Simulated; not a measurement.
ZrS₂ (CdI2 type, space group No. 164), DFT-PBE+D3(BJ) with PAW potentials, all energies at zero smearing, with the estimated change up to a 700 eV cutoff added, with one set of potentials and settings (totals compare only within such a set). Cell of 3 atoms (1 Zr, 2 S): -5993.670 eV.

```
element              reference phase  E (eV/atom)
-------  ---------------------------  -----------
Zr       P6/mmm, 3 atoms in the cell   -4184.3807
S         Fddd, 32 atoms in the cell    -902.2562
```

Formation energy per atom, worked out: (-5993.670 − 1×(-4184.3807) − 2×(-902.2562))/3 = -1.592 eV/atom (-154 kJ per mol of atoms), at 0 K, without zero-point energy or fitted corrections.

Measured, for comparison: ΔH_f (eV/atom) -1.96 [room temperature; 298 K; as given in Yubo Zhang, Daniil A. Kitchaev, Julia Yang et al., npj Computational Materials (2018), doi:10.1038/s41524-018-0065-z] against -1.59. The calculation is for a static lattice.

Space group P-3m1 (CdI2 type). The PBE+D3(BJ) relaxation kept the symmetry of its start. No spin polarisation was allowed. The references are the lowest solids computed at this level, not always the standard phases.

Potentials: the later of the program's two PAW sets.
